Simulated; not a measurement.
# C₃H₃NS: single points with varied inputs, part 2 of 2

Gaussian basis; the settings change from run to run. Earlier steps stand in the parts before.

## 6. r2SCAN50/def2-TZVPP

Set apart from the defaults: unrestricted orbitals, D4 dispersion.

Input file in.yaml:

```yaml
crystal:
  periodic: [false, false, false]
  atoms:
    - {symbol: N, position_ang: [-0.111575, 1.884863, 0.460851]}
    - {symbol: C, position_ang: [-0.146831, 0.693800, 0.099052]}
    - {symbol: C, position_ang: [0.739930, -0.456415, 0.299615]}
    - {symbol: C, position_ang: [0.020156, -1.353571, -0.387045]}
    - {symbol: S, position_ang: [-1.333077, -0.331265, -0.902833]}
    - {symbol: H, position_ang: [-0.908183, 2.430866, 0.141217]}
    - {symbol: H, position_ang: [1.674278, -0.522381, 0.838822]}
    - {symbol: H, position_ang: [0.157302, -2.403095, -0.605477]}
basis:
  gaussian: {orbitals: def2-TZVPP}
magnetization: {spin_polarized: true, initial_magnetization: 0}
hamiltonian: {xc: {name: r2SCAN50}, dispersion: d4}
output: {forces: true}
```

Run with:

```console
$ dft run in.yaml --threads 2 --pin off --events-out ev --progress --plain --max-ram 4352MiB
```

The program printed:

```text
Functional definition: r2SCAN50
  name "r2SCAN50"
  cite "Bursch, Neugebauer, Ehlert & Grimme, J. Chem. Phys. 156, 134105 (2022) doi:10.1063/5.0086040"
  cite "Furness, Kaplan, Ning, Perdew & Sun, J. Phys. Chem. Lett. 11, 8208 (2020) doi:10.1021/acs.jpclett.0c02405"
  cite "Furness, Kaplan, Ning, Perdew & Sun, J. Phys. Chem. Lett. 11, 9248 (2020) doi:10.1021/acs.jpclett.0c03077"
  parent r2scan
  parameter a = 0.5
  parameter k0 = 0.174
  parameter k1 = 0.065
  parameter a1 = 4.9479
  exchange = (1 - a)*r2scan_x(k0 = k0, k1 = k1, a1 = a1) + a*exact_x
  correlation = r2scan_c
1344 factors; their error is unknown
mean field evaluation 1: about -15474.9865 eV, gradient 3.5e1 eV
mean field evaluation 2: about -15473.5606 eV, gradient 3.8e1 eV
mean field evaluation 4: about -15480.3363 eV, gradient 2.8e0 eV
mean field evaluation 8: about -15480.3764 eV, gradient 9.3e-2 eV
mean field evaluation 16: about -15480.4321 eV, gradient 1.5e-3 eV
mean field -15480.43211172 eV, -568.8953870920 hartree, gradient 4.9e-6 eV, S^2 0.000000; 1 other end points of the search recorded, 0 dependent functions left out
the calculation of the forces begins
reference -15480.43211843 eV, -568.8953873385 hartree; 22, 22 occupied and 186, 186 virtual orbitals, 1344 factors
Total energy: -15480.49258735 eV, -568.8976095302 hartree
Atom 0 at    -0.111575     1.884863     0.460851 Å, force    -0.385046    -0.672683    -0.422359 eV/Å
Atom 1 at    -0.146831     0.693800     0.099052 Å, force    -0.115981     0.547418     0.087068 eV/Å
Atom 2 at     0.739930    -0.456415     0.299615 Å, force    -0.304478    -0.344823    -0.280504 eV/Å
Atom 3 at     0.020156    -1.353571    -0.387045 Å, force     0.248179     0.325823     0.241391 eV/Å
Atom 4 at    -1.333077    -0.331265    -0.902833 Å, force     0.508366     0.108637     0.334812 eV/Å
Atom 5 at    -0.908183     2.430866     0.141217 Å, force     0.380575    -0.323383     0.134846 eV/Å
Atom 6 at     1.674278    -0.522381     0.838822 Å, force    -0.305722     0.015835    -0.178044 eV/Å
Atom 7 at     0.157302    -2.403095    -0.605477 Å, force    -0.025894     0.343176     0.082789 eV/Å
Dipole moment:     0.025248    -0.304962    -0.072191 e Å
```

It took 32 s on 2 threads of Arm Neoverse V1, shared host; peak memory 0.93 GiB.

Largest force 0.883 eV/Å, dipole 1.51 D, ⟨S²⟩ 0.000.

## 7. MP2/6-31++G**

in.yaml: that of step 6 with these lines changed.

```diff
@@ -12,5 +12,5 @@
 basis:
-  gaussian: {orbitals: def2-TZVPP}
-magnetization: {spin_polarized: true, initial_magnetization: 0}
-hamiltonian: {xc: {name: r2SCAN50}, dispersion: d4}
+  gaussian: {orbitals: "6-31++G**"}
+hamiltonian: {xc: {name: HF}}
+correlation: {method: mp2}
 output: {forces: true}
```

Launched as before.

The program printed:

```text
Functional definition: HF
  name "HF"
  cite "Fock, Z. Phys. 61, 126 (1930) doi:10.1007/BF01340294"
  parent pbe
  exchange = exact_x
  correlation = 0
1048 factors; integrals over basis functions are off by at most 9.3e-4 eV
mean field evaluation 1: about -15431.7696 eV, gradient 3.8e1 eV
mean field evaluation 2: about -15431.9194 eV, gradient 3.7e1 eV
mean field evaluation 4: about -15435.5159 eV, gradient 4.7e0 eV
mean field evaluation 8: about -15435.6217 eV, gradient 5.8e-1 eV
mean field evaluation 16: about -15435.6261 eV, gradient 2.5e-6 eV
mean field -15435.62611909 eV, -567.2487972333 hartree, gradient 2.5e-6 eV, S^2 0.000000; 0 other end points of the search recorded, 0 dependent functions left out; unrestricted orbitals would lower it
9 core orbitals not correlated: weight in the atoms' cores, before any rotation towards them, 1.000 or more for the frozen orbitals, at most 0.000 for the correlated occupied ones
reference -15435.62611909 eV, -567.2487972333 hartree; 13, 13 occupied and 95, 95 virtual orbitals, 1048 factors
second order -18.63589181 eV of doubles, -0.00000000 eV of singles
the calculation of the forces begins
Total energy: -15454.26201089 eV, -567.9336536254 hartree
Atom 0 at    -0.111575     1.884863     0.460851 Å, force     0.194944     1.396570     0.516016 eV/Å
Atom 1 at    -0.146831     0.693800     0.099052 Å, force    -0.133091    -1.220874    -0.428913 eV/Å
Atom 2 at     0.739930    -0.456415     0.299615 Å, force     0.794136     0.414964     0.593140 eV/Å
Atom 3 at     0.020156    -1.353571    -0.387045 Å, force    -0.266142    -0.709032    -0.361940 eV/Å
Atom 4 at    -1.333077    -0.331265    -0.902833 Å, force    -0.464692     0.006520    -0.275651 eV/Å
Atom 5 at    -0.908183     2.430866     0.141217 Å, force    -0.089823     0.065270    -0.034947 eV/Å
Atom 6 at     1.674278    -0.522381     0.838822 Å, force    -0.020569    -0.000561    -0.012419 eV/Å
Atom 7 at     0.157302    -2.403095    -0.605477 Å, force    -0.014762     0.047143     0.004715 eV/Å
Dipole moment:     0.012230    -0.254288    -0.065470 e Å
```

It took 3.3 s on 2 threads of Arm Neoverse V1, shared host.

Largest force 1.502 eV/Å, dipole 1.26 D.

## 8. r2SCANh/def2-SVPD

Options: D4 dispersion, high accuracy.

in.yaml: that of step 7 with these lines changed.

```diff
@@ -12,5 +12,4 @@
 basis:
-  gaussian: {orbitals: "6-31++G**"}
-hamiltonian: {xc: {name: HF}}
-correlation: {method: mp2}
-output: {forces: true}
+  gaussian: {orbitals: def2-SVPD}
+hamiltonian: {xc: {name: r2SCANh}, dispersion: d4}
+accuracy: high
```

Launched as before.

The program printed:

```text
Functional definition: r2SCANh
  name "r2SCANh"
  cite "Bursch, Neugebauer, Ehlert & Grimme, J. Chem. Phys. 156, 134105 (2022) doi:10.1063/5.0086040"
  cite "Furness, Kaplan, Ning, Perdew & Sun, J. Phys. Chem. Lett. 11, 8208 (2020) doi:10.1021/acs.jpclett.0c02405"
  cite "Furness, Kaplan, Ning, Perdew & Sun, J. Phys. Chem. Lett. 11, 9248 (2020) doi:10.1021/acs.jpclett.0c03077"
  parent r2scan
  parameter a = 0.1
  parameter k0 = 0.174
  parameter k1 = 0.065
  parameter a1 = 4.9479
  exchange = (1 - a)*r2scan_x(k0 = k0, k1 = k1, a1 = a1) + a*exact_x
  correlation = r2scan_c
2623 factors; integrals over basis functions are off by at most 3.8e-9 eV
mean field evaluation 1: about -15465.9229 eV, gradient 5.4e1 eV
mean field evaluation 2: about -15449.0184 eV, gradient 9.4e1 eV
mean field evaluation 4: about -15472.5810 eV, gradient 1.1e1 eV
mean field evaluation 8: about -15472.9629 eV, gradient 5.7e-1 eV
mean field evaluation 16: about -15472.9637 eV, gradient 2.3e-5 eV
mean field -15472.96374700 eV, -568.6209297507 hartree, gradient 1.6e-8 eV, S^2 0.000000; 0 other end points of the search recorded, 0 dependent functions left out
reference -15472.96374810 eV, -568.6209297911 hartree; 22, 22 occupied and 109, 109 virtual orbitals, 2623 factors
Total energy: -15473.01256971 eV, -568.6227239522 hartree
```

Run time: 13 s. Hardware: 2 threads of Arm Neoverse V1, shared host; peak memory 0.62 GiB.

## 9. BHLYP/def2-SVPD

Options: D4 dispersion, the search for lower states set to light.

in.yaml: that of step 8 with these lines changed.

```diff
@@ -13,3 +13,4 @@
   gaussian: {orbitals: def2-SVPD}
-hamiltonian: {xc: {name: r2SCANh}, dispersion: d4}
-accuracy: high
+hamiltonian: {xc: {name: BHLYP}, dispersion: d4}
+scf: {lower_state_search: light}
+output: {forces: true}
```

The command is unchanged.

The program printed:

```text
Functional definition: BHLYP
  name "BHLYP"
  cite "Becke, J. Chem. Phys. 98, 1372 (1993) doi:10.1063/1.464304"
  cite "Becke, Phys. Rev. A 38, 3098 (1988) doi:10.1103/PhysRevA.38.3098"
  cite "Lee, Yang & Parr, Phys. Rev. B 37, 785 (1988) doi:10.1103/PhysRevB.37.785"
  parameter a = 0.5
  exchange = (1 - a)*b88_x + a*exact_x
  correlation = lyp_c
1284 factors; integrals over basis functions are off by at most 9.5e-4 eV
mean field evaluation 1: about -15469.3566 eV, gradient 4.2e1 eV
mean field evaluation 2: about -15468.1968 eV, gradient 4.7e1 eV
mean field evaluation 4: about -15473.3808 eV, gradient 3.1e0 eV
mean field evaluation 8: about -15473.6381 eV, gradient 4.7e-1 eV
mean field evaluation 16: about -15473.6386 eV, gradient 4.3e-4 eV
mean field -15473.63863528 eV, -568.6457314377 hartree, gradient 4.8e-5 eV, S^2 0.000000; 0 other end points of the search recorded, 0 dependent functions left out
the calculation of the forces begins
reference -15473.63881098 eV, -568.6457378943 hartree; 22, 22 occupied and 109, 109 virtual orbitals, 1284 factors
Total energy: -15473.87638409 eV, -568.6544685450 hartree
Atom 0 at    -0.111575     1.884863     0.460851 Å, force    -0.338001    -0.221589    -0.265207 eV/Å
Atom 1 at    -0.146831     0.693800     0.099052 Å, force     0.051657     0.474930     0.166498 eV/Å
Atom 2 at     0.739930    -0.456415     0.299615 Å, force    -0.088622    -0.227860    -0.118086 eV/Å
Atom 3 at     0.020156    -1.353571    -0.387045 Å, force     0.341210    -0.138053     0.164231 eV/Å
Atom 4 at    -1.333077    -0.331265    -0.902833 Å, force    -0.229485     0.218945    -0.074359 eV/Å
Atom 5 at    -0.908183     2.430866     0.141217 Å, force     0.236769    -0.101256     0.112494 eV/Å
Atom 6 at     1.674278    -0.522381     0.838822 Å, force     0.006613    -0.003393     0.003011 eV/Å
Atom 7 at     0.157302    -2.403095    -0.605477 Å, force     0.019861    -0.001723     0.011419 eV/Å
Dipole moment:     0.030346    -0.307675    -0.069921 e Å
```

Wall time 3.5 s (2 threads of Arm Neoverse V1, shared host).

Largest force 0.506 eV/Å, dipole 1.52 D.

## 10. SPW92/ANO-RCC-VTZP

Set apart from the defaults: atoms shaken by 0.15 Å.

Input file in.yaml:

```yaml
crystal:
  periodic: [false, false, false]
  atoms:
    - {symbol: N, position_ang: [-0.131758, 1.758169, 0.392457]}
    - {symbol: C, position_ang: [-0.136812, 0.456061, 0.196450]}
    - {symbol: C, position_ang: [0.808293, -0.406194, 0.332189]}
    - {symbol: C, position_ang: [-0.060103, -1.374612, -0.378293]}
    - {symbol: S, position_ang: [-1.574780, -0.402785, -0.948122]}
    - {symbol: H, position_ang: [-0.793291, 2.330258, 0.193246]}
    - {symbol: H, position_ang: [1.760461, -0.581786, 0.728375]}
    - {symbol: H, position_ang: [0.076250, -2.098124, -0.891191]}
basis:
  gaussian: {orbitals: ANO-RCC-VTZP}
hamiltonian: {xc: {name: SPW92}}
```

Launched as before.

The program printed:

```text
Functional definition: SPW92
  name "SPW92"
  cite "Dirac, Proc. Camb. Phil. Soc. 26, 376 (1930) doi:10.1017/S0305004100016108"
  cite "Slater, Phys. Rev. 81, 385 (1951) doi:10.1103/PhysRev.81.385"
  cite "Perdew & Wang, Phys. Rev. B 45, 13244 (1992) doi:10.1103/PhysRevB.45.13244"
  exchange = slater_x
  correlation = pw_c
1359 factors; their error is unknown
mean field evaluation 1: about -15399.0123 eV, gradient 1.2e2 eV
mean field evaluation 2: about -14885.8063 eV, gradient 4.4e2 eV
mean field evaluation 4: about -15429.6325 eV, gradient 4.5e1 eV
mean field evaluation 8: about -15435.4446 eV, gradient 1.3e0 eV
mean field evaluation 16: about -15435.3907 eV, gradient 6.0e-3 eV
mean field -15435.39070078 eV, -567.2401457702 hartree, gradient 3.0e-5 eV, S^2 0.000000; 0 other end points of the search recorded, 0 dependent functions left out
reference -15435.39075695 eV, -567.2401478344 hartree; 22, 22 occupied and 174, 174 virtual orbitals, 1359 factors
Total energy: -15435.39075695 eV, -567.2401478344 hartree
Relativity: scalar
```

It took 3.4 s on 2 threads of Arm Neoverse V1, shared host.

## 11. All runs side by side

| level | charge | multiplicity | geometry | functions | energy (eV) | time |
| --- | --- | --- | --- | --- | --- | --- |
| PBE0-DH/def2-mTZVPP | 0 | 1 | relaxed | 123 | -15474.663 | 3.3 s |
| BLYP/def2-SVPD | 0 | 1 | shaken | 131 | -15475.484 | 4.6 s |
| wB97/pcseg-2 | -1 | 2 | shaken | 196 | -15481.337 | 10 s |
| revPBE/def2-TZVPD | 0 | 1 | relaxed | 221 | -15482.414 | 4.7 s |
| r2SCAN50/def2-TZVPP | 0 | 1 | relaxed | 208 | -15480.493 | 32 s |
| MP2/6-31++G** | 0 | 1 | relaxed | 117 | -15454.262 | 3.3 s |
| r2SCANh/def2-SVPD | 0 | 1 | relaxed | 131 | -15473.013 | 13 s |
| BHLYP/def2-SVPD | 0 | 1 | relaxed | 131 | -15473.876 | 3.5 s |
| SPW92/ANO-RCC-VTZP | 0 | 1 | shaken | 196 | -15435.391 | 3.4 s |

## 12. Summary of results

This closing draws on all 2 parts.

```
                                         quantity                       value
                                             runs                           9
                                         quickest  PBE0-DH/def2-mTZVPP, 3.3 s
                                          slowest   r2SCAN50/def2-TZVPP, 32 s
spread of total energies, same state and geometry                     28.2 eV
                  dipole, same state and geometry              1.22 to 1.52 D
```

What this shows: Run time spans a factor of 10, from PBE0-DH/def2-mTZVPP to r2SCAN50/def2-TZVPP. The jobs differ in tasks and options as well as level. Total energies at one charge and spin differ by 28 eV between levels, so only differences within one level mean anything. At the PBE0-D4/def2-TZVP geometry and in the same state, runs without warnings or point charges leave forces up to 1.50 eV/Å (MP2/6-31++G**), against 4.4 eV/Å where the atoms were moved. At that geometry and state the dipole changes by 25 % between the lowest and highest value.
